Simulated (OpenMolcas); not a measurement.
# C3H4 (cyclopropene): HF/ANO-RCC-VDZP (DKH2)

Wanted: energy and gradient of C3H4 (cyclopropene). 

Program for the calculation: OpenMolcas 26.06.

9 further runs of the same task are left out: 9 set aside as unsound or not needed.

**Measured values to compare with.**

From NIST CCCBDB, for the gas: dipole moment 0.45 D.

The runs below are set against these values where they give the same quantity.

## Step 1: The system as given

C3H4 has 7 atoms, charge 0, and is taken as a singlet. SMILES: `C1=CC1`. The shape is that of a PBE0-D4/def2-TZVP optimisation.

Bond lengths: C1–C2 1.287 Å, C1–C3 1.498 Å, C2–C3 1.498 Å, C1–H4 1.076 Å, C2–H5 1.076 Å, C3–H6 1.091 Å, C3–H7 1.091 Å. Some angles: C1–C2–C3 64.6°, C2–C1–C3 64.6°, C1–C3–C2 50.9°, C1–C2–H5 149.8°, C3–C2–H5 145.6°, C2–C1–H4 149.8°, C3–C1–H4 145.6°, C1–C3–H6 119.6°, C1–C3–H7 119.6°, C2–C3–H6 119.6°.

## Step 2: Energy and forces at HF/ANO-RCC-VDZP (DKH2)

The input, job.input:

```
* C3H4 Hartree-Fock

&GATEWAY
  Coord
  7
  angstrom
  C       -0.752090      -0.248530      -0.376670
  C        0.214970       0.558440      -0.641260
  C        0.341100      -0.196810       0.646440
  H       -1.695090      -0.691520      -0.647080
  H        0.670660       1.282600      -1.294370
  H        0.170440       0.318020       1.592540
  H        1.050010      -1.022200       0.720390
  Basis = ANO-RCC-VDZP
  Group = NoSym

&SEWARD

&SCF
  Thresholds = 1e-09 1e-06 1e-06 1e-05
  PrOrbitals = 0

&ALASKA
```

Command:

```bash
$ export MOLCAS_MEM=1860
$ pymolcas job.input > job.log
```

What it wrote:

```text
--- Start Module: gateway ---
[...]
--- Stop Module: gateway /rc=_RC_ALL_IS_WELL_ ---
[...]
      Basis functions           62
[...]
--- Start Module: scf ---
[...]
       Convergence after  10 Iterations
[...]
::    Total SCF energy                               -115.9062542382
[...]
      Total spin, S                                     0.0000000000
[...]
      Total electronic charge=   22.000000
      Total            charge=   -0.000000
[...]
      Dipole Moment (debye):
      Origin of the operator (angstrom)=   -0.0538    0.0311   -0.1020
                   X= -2.3830E-01               Y=  1.3750E-01               Z= -4.5160E-01           Total=  5.2880E-01
      Quadrupole Moment (debye*angstrom):
[...]
--- Stop Module: scf /rc=_RC_ALL_IS_WELL_ ---
[...]
--- Start Module: alaska ---
[...]
 *              Molecular gradients               *
 **************************************************
  Irreducible representation: a
 ------------------------------------------------------------------------------------------
                              X                       Y                       Z
 ------------------------------------------------------------------------------------------
  C1               -7.05729803739175E-03   -8.24627167588865E-03    5.54179766874729E-03
  C2                1.03903899179922E-02    6.32195356557030E-03    7.75342697814985E-04
  C3               -1.58093238128565E-03    9.13607634085434E-04   -2.99117285916051E-03
  H4               -6.73921591487536E-03   -3.11607343907960E-03   -2.01026624956169E-03
  H5                3.18483735754715E-03    5.16740731452536E-03   -4.72626792262387E-03
  H6               -1.44366951063490E-03    3.06048417285099E-03    4.03197110866893E-03
  H7                3.24588856855001E-03   -4.10110757208315E-03   -6.21404443846618E-04
 ------------------------------------------------------------------------------------------
--- Stop Module: alaska /rc=_RC_ALL_IS_WELL_ ---
[...]
```

Run time: 31 s. Hardware: 1 thread of Arm Neoverse V1, shared host; peak memory 0.41 GiB.

## Step 3: Summary of results

Level: HF/ANO-RCC-VDZP (DKH2).

| quantity | value |
| --- | --- |
| total energy | -115.90625 Eh |
| dipole moment | 0.53 D |
| HOMO energy | -9.65 eV |
| LUMO energy | 2.63 eV |
| HOMO–LUMO gap | 12.28 eV |
| largest force on an atom | 0.627 eV/Å |

What this shows: Mulliken charges run from -0.09 on H4 to +0.18 on C3; they depend strongly on the basis. The largest force is 0.63 eV/Å: the shape isn't a stationary point for this species at this level. Experiment gives 0.45 D for the dipole moment (NIST CCCBDB), so the computed value is 0.08 D (18 %) too high.
